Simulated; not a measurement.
# CHAl (singlet): one geometry, many settings at distance Al1–H3 = 3.513 Å

Aim: run CHAl (singlet) at one geometry under a spread of methods and options, and see what each costs and gives.

Method: the settings change from run to run; program: unnamed code, Gaussian basis.

17 further runs of the same task are left out: 2 for a mislabelled method, 11 that didn't finish, 4 set aside as unsound or not needed.

## Step 1: The geometry

The geometry derives from a PBE0/def2-TZVP stationary point (not a proven minimum). One bond is set to the value named and the two fragments are kept rigid.

3 atoms, charge 0, spin multiplicity 1.

Atoms are counted from 1 here; the program's logs count them from 0.

Bond lengths: Al1–C2 1.924 Å.

## Step 2: BCCD(T)/def2-SVP

Input file in.yaml:

```yaml
crystal:
  periodic: [false, false, false]
  atoms:
    - {symbol: Al, position_ang: [0.000000, 0.000000, -0.529824]}
    - {symbol: C, position_ang: [0.000000, 0.000000, -2.453353]}
    - {symbol: H, position_ang: [0.000000, 0.000000, 2.983176]}
basis:
  gaussian: {orbitals: def2-SVP}
magnetization: {spin_polarized: false}
hamiltonian: {xc: {name: B3LYP}}
correlation: {method: bccd_t, electrons: valence, diis_vectors: 2}
```

Command:

```sh
$ dft run in.yaml --threads 1 --pin off --events-out ev --progress --plain --max-ram 2393MiB
```

The program printed (excerpt; [...] marks lines left out):

```text
Functional definition: B3LYP
  name "B3LYP"
  cite "Stephens, Devlin, Chabalowski & Frisch, J. Phys. Chem. 98, 11623 (1994) doi:10.1021/j100096a001"
  cite "Becke, Phys. Rev. A 38, 3098 (1988) doi:10.1103/PhysRevA.38.3098"
  cite "Lee, Yang & Parr, Phys. Rev. B 37, 785 (1988) doi:10.1103/PhysRevB.37.785"
  cite "Vosko, Wilk & Nusair, Can. J. Phys. 58, 1200 (1980) doi:10.1139/p80-159"
[...]
355 factors; integrals over basis functions are off by at most 9.6e-4 eV
[...]
mean field -7636.95750325 eV, -280.6530117286 hartree, gradient 1.6e-6 eV, S^2 0.000000; 11 other end points of the search recorded, 0 dependent functions left out; unrestricted orbitals would lower it
[...]
unrestricted determinant -7619.11390461 eV, -279.9972715735 hartree, S^2 2.2110
6 core orbitals not correlated: weight in the atoms' cores, before any rotation towards them, 1.000 or more for the frozen orbitals, at most 0.000 for the correlated occupied ones
reference -7613.78810703 eV, -279.8015521224 hartree; 4, 4 occupied and 27, 27 virtual orbitals, 355 factors
second order -6.52438602 eV of doubles, -0.35075741 eV of singles
cycle   1  -5.82498266 eV  change    -1.2e0 eV  update   1.3e-1
[...]
cycle  55  -7.47244891 eV  change    2.2e-6 eV  update   2.0e-6
perturbative correction -0.93122882 eV, -0.0342220279 hartree
WARN: these amplitudes may be one of several solutions (largest doubles amplitude 0.62, level shift 6.66 eV)
Total energy: -7622.19178476 eV, -280.1103815828 hartree
```

Run time: 4.8 s. Hardware: 1 thread of Arm Neoverse V2, shared host.

From the report: correlation -8.4037 eV; largest double amplitude 0.62. The report flags that the cluster equations may have other roots.

## Step 3: CCSDT on RHF/6-31G

Input file in.yaml:

```yaml
crystal:
  periodic: [false, false, false]
  atoms:
    - {symbol: Al, position_ang: [0.000000, 0.000000, -0.529824]}
    - {symbol: C, position_ang: [0.000000, 0.000000, -2.453353]}
    - {symbol: H, position_ang: [0.000000, 0.000000, 2.983176]}
basis:
  gaussian: {orbitals: 6-31G}
magnetization: {spin_polarized: false}
hamiltonian: {pseudopotentials: {relativity: none}}
correlation: {method: ccsdt, electrons: outside_noble_gas}
output: {forces: true}
```

Launched as before.

The program printed (excerpt; [...] marks lines left out):

```text
Functional definition: HF
  name "HF"
  cite "Fock, Z. Phys. 61, 126 (1930) doi:10.1007/BF01340294"
  parent pbe
[...]
499 factors; integrals over basis functions are off by at most 7.4e-8 eV
[...]
mean field -7616.32751613 eV, -279.8948736857 hartree, gradient 2.6e-6 eV, S^2 0.000000; 13 other end points of the search recorded, 0 dependent functions left out; unrestricted orbitals would lower it
[...]
determinant -7616.32751613 eV, -279.8948736857 hartree, with singles and doubles -7621.79816537 eV, -280.0959163369 hartree
determinant -7613.74223515 eV, -279.7998663620 hartree, with singles and doubles -7620.14430885 eV, -280.0351382308 hartree
determinant -7612.71943364 eV, -279.7622790996 hartree, with singles and doubles -7619.20187524 eV, -280.0005044346 hartree
determinant -7610.31116231 eV, -279.6737767605 hartree, with singles and doubles -7618.10757881 eV, -279.9602897827 hartree
unrestricted determinant -7621.03036712 eV, -280.0677002716 hartree, S^2 2.1916
6 core orbitals not correlated: weight in the atoms' cores, before any rotation towards them, 1.000 or more for the frozen orbitals, at most 0.000 for the correlated occupied ones
reference -7616.32751613 eV, -279.8948736857 hartree; 4, 4 occupied and 14, 14 virtual orbitals, 499 factors
second order -4.20941386 eV of doubles, -0.00000000 eV of singles
cycle   1  -4.14308138 eV  change    -1.0e0 eV  update   1.7e-1
[...]
cycle  43  -6.56210510 eV  change    2.1e-7 eV  update   5.9e-8
WARN: these amplitudes may be one of several solutions (largest doubles amplitude 0.79, level shift 4.40 eV)
WARN: in the space of 8 natural orbitals, full CI finds another state of this spin 0.147 eV below this run's state, or below the method's energy where it doesn't find this run's state
[...]
Total energy: -7622.88962123 eV, -280.1360266002 hartree
Atom 0 at     0.000000     0.000000    -0.529824 Å, force    -0.000000    -0.000000     2.263132 eV/Å
Atom 1 at     0.000000     0.000000    -2.453353 Å, force     0.000000     0.000000    -2.058152 eV/Å
Atom 2 at     0.000000     0.000000     2.983176 Å, force     0.000000     0.000000    -0.204980 eV/Å
Dipole moment:     0.000000    -0.000000     0.201244 e Å
```

Wall time 3.4 s (1 thread of Arm Neoverse V2, shared host).

From the report: correlation -6.5621 eV; T1 0.102; largest double amplitude 0.79. The report flags that the cluster equations may have other roots.

## Step 4: NEVPT2(4,6)/6-31G

Input file in.yaml:

```yaml
crystal:
  periodic: [false, false, false]
  atoms:
    - {symbol: Al, position_ang: [0.000000, 0.000000, -0.529824]}
    - {symbol: C, position_ang: [0.000000, 0.000000, -2.453353]}
    - {symbol: H, position_ang: [0.000000, 0.000000, 2.983176]}
basis:
  gaussian: {orbitals: 6-31G}
correlation: {method: sc_nevpt2, electrons: all, active_space: {window: {electrons: 4, orbitals: 6}, states: [{multiplicity: 1, weights: [1, 1, 0.5]}], root: 0}}
```

Launched as before.

The program printed (excerpt; [...] marks lines left out):

```text
Functional definition: HF
  name "HF"
  cite "Fock, Z. Phys. 61, 126 (1930) doi:10.1007/BF01340294"
  parent pbe
[...]
499 factors; integrals over basis functions are off by at most 7.4e-8 eV
[...]
mean field -7616.32751613 eV, -279.8948736857 hartree, gradient 2.6e-6 eV, S^2 0.000000; 13 other end points of the search recorded, 0 dependent functions left out; unrestricted orbitals would lower it
reference -7616.32751613 eV, -279.8948736857 hartree; 10, 10 occupied and 14, 14 virtual orbitals, 499 factors
state -7620.50158661 eV, -280.0482679466 hartree
state -7620.50138480 eV, -280.0482605299 hartree
state -7620.24957713 eV, -280.0390067687 hartree
state -7620.50158661 eV, -280.0482679466 hartree; corrected -7622.27209375 eV, -280.1133328838 hartree
state -7620.50138480 eV, -280.0482605299 hartree; corrected -7622.27205533 eV, -280.1133314719 hartree
state -7620.24957713 eV, -280.0390067687 hartree; corrected -7622.06241757 eV, -280.1056274262 hartree
Total energy: -7622.27209375 eV, -280.1133328838 hartree
```

Run time: 1.8 s. Hardware: 1 thread of Arm Neoverse V2, shared host.

From the report: 113 determinants; active occupations (of the averaged states) 1.15, 1.02, 0.98, 0.81, 0.02, 0.02.

## Step 5: CASCI(2,7)/6-31G

Input file in.yaml:

```yaml
crystal:
  periodic: [false, false, false]
  atoms:
    - {symbol: Al, position_ang: [0.000000, 0.000000, -0.529824]}
    - {symbol: C, position_ang: [0.000000, 0.000000, -2.453353]}
    - {symbol: H, position_ang: [0.000000, 0.000000, 2.983176]}
basis:
  gaussian: {orbitals: 6-31G}
hamiltonian: {pseudopotentials: {relativity: none}}
correlation: {active_space: {window: {electrons: 2, orbitals: 7}, fixed_orbitals: true}}
```

Same command.

The program printed:

```text
Functional definition: HF
  name "HF"
  cite "Fock, Z. Phys. 61, 126 (1930) doi:10.1007/BF01340294"
  parent pbe
  exchange = exact_x
  correlation = 0
297 factors; integrals over basis functions are off by at most 2.5e-4 eV
mean field evaluation 1: about -7614.3998 eV, gradient 1.3e1 eV
mean field evaluation 2: about -7614.4006 eV, gradient 1.3e1 eV
mean field evaluation 4: about -7616.2690 eV, gradient 1.9e0 eV
mean field evaluation 8: about -7616.3254 eV, gradient 2.2e-1 eV
mean field evaluation 16: about -7616.0658 eV, gradient 7.4e0 eV
mean field evaluation 32: about -7613.7422 eV, gradient 1.1e-2 eV
mean field evaluation 64: about -7613.7691 eV, gradient 1.4e0 eV
mean field evaluation 96: about -7616.3259 eV, gradient 3.4e-1 eV
mean field evaluation 128: about -7612.7194 eV, gradient 2.1e-4 eV
mean field -7616.32750440 eV, -279.8948732546 hartree, gradient 2.3e-6 eV, S^2 0.000000; 13 other end points of the search recorded, 0 dependent functions left out
reference -7616.32750440 eV, -279.8948732546 hartree; 10, 10 occupied and 14, 14 virtual orbitals, 297 factors
state -7618.69707183 eV, -279.9819532515 hartree
Total energy: -7618.69707183 eV, -279.9819532515 hartree
```

Run time: 0.3 s. Hardware: 1 thread of Arm Neoverse V2, shared host.

From the report: 21 determinants; active occupations 1.36, 0.64, 0.00, 0.00, 0.00, 0.00, 0.00.

## Step 6: The runs in one table

 † marks a result that the program doubts.

```tsv
level	correlated	functions	energy (eV)	time
BCCD(T)/def2-SVP (on B3LYP orbitals) †	valence	37	-7622.1918	4.8 s
CCSDT on RHF/6-31G †	outside noble gas	24	-7622.8896	3.4 s
NEVPT2(4,6)/6-31G (lowest root of an average)	all	24	-7622.2721	1.8 s
CASCI(2,7)/6-31G		24	-7618.6971	0.3 s
```

## Step 7: Results

```
quantity                                          value
    runs                                              4
quickest                        CASCI(2,7)/6-31G, 0.3 s
 slowest  BCCD(T)/def2-SVP (on B3LYP orbitals) †, 4.8 s
```

What this shows: Total energies in different bases, with other cores or another treatment of relativity can't be set against each other. 
